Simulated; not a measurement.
AlAs (zinc blende, F-43m), LDA (plane waves, PAW), all energies at zero smearing, with the estimated change up to a 700 eV cutoff added, with one set of potentials and settings (totals compare only within such a set). Cell of 2 atoms (1 Al, 1 As): -5287.496 eV.

```csv
element,reference phase,E (eV/atom)
Al,"Fm-3m, 1 atoms in the cell",-512.8748
As,"R-3m, 2 atoms in the cell",-4773.6775
```

Formation energy per atom, worked out: (-5287.496 − 1×(-512.8748) − 1×(-4773.6775))/2 = -0.472 eV/atom (-46 kJ per mol of atoms), at 0 K, without zero-point energy or fitted corrections.

Measured, for comparison: ΔH_f (eV/atom) -0.61 [room temperature; 298 K; as given in Yubo Zhang, Daniil A. Kitchaev, Julia Yang et al., npj Computational Materials (2018), doi:10.1038/s41524-018-0065-z] against -0.47. The calculation is for a static lattice.

The cell was relaxed with LDA under the symmetry of its start; phonons on a q-mesh show no instability. The references are the lowest solids computed at this level, not always the standard phases.

Potentials: the earlier of the program's two PAW sets. The files were generated under PBE; for other functionals the program regenerates the frozen cores, and for LDA and PBEsol the local potential too.
